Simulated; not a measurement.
Antifluorite Mg2Si, relaxed (plane waves) with several density functionals, some with a dispersion correction or nonlocal correlation. Each gives its own volume and its own bulk modulus:

```json
[
 {"level": "PBEsol-D3(BJ)", "V0 (Å³/atom)": "20.307", "bulk modulus B0 (GPa)": "60.52", "ln V0": "3.0110", "ln B0": "4.1030"},
 {"level": "LDA", "V0 (Å³/atom)": "20.444", "bulk modulus B0 (GPa)": "59.00", "ln V0": "3.0177", "ln B0": "4.0775"},
 {"level": "PBE-D3(BJ)", "V0 (Å³/atom)": "20.575", "bulk modulus B0 (GPa)": "58.81", "ln V0": "3.0241", "ln B0": "4.0743"},
 {"level": "rVV10", "V0 (Å³/atom)": "21.433", "bulk modulus B0 (GPa)": "52.90", "ln V0": "3.0649", "ln B0": "3.9684"},
 {"level": "PBE", "V0 (Å³/atom)": "21.486", "bulk modulus B0 (GPa)": "54.04", "ln V0": "3.0674", "ln B0": "3.9897"},
 {"level": "BLYP", "V0 (Å³/atom)": "21.970", "bulk modulus B0 (GPa)": "49.71", "ln V0": "3.0897", "ln B0": "3.9062"}
]
```

**Question.** Fit a straight line to ln B0 against ln V0. What does it predict for PBEsol, whose volume is 21.095 Å³/atom?

**Answer.** With x = ln V0 and y = ln B0: means 3.04580 and 4.01985; Σ(Δx Δy) = -0.01232, Σ(Δx²) = 0.005230, so the slope is -2.36. At x = 3.0490 the line gives y = 4.01985 + (-2.36) × (3.0490 − 3.04580) = 4.0123, or 55.27 GPa. The run with PBEsol gives 55.97 GPa, +1.3 % from the line. The rows used scatter about it by up to 2.1 %, while the largest value lies 22 % above the smallest. For comparison, PBE's own equation of state has B′ = 4.1, the slope −d ln B/d ln V at a fixed functional; the two needn't agree, since functionals also differ at one volume.

Measured: 55 GPa (measured, temperature not stated, no zero-point or thermal correction, our sources range from 47.0 to 55.0; as tabulated in Råsander and Moram (2015), arXiv:1505.02379).

The program's density-functional and Hartree–Fock values are scalar-relativistic unless marked +SOC, with PAW data made under PBE.

The program is a code for electronic structure.
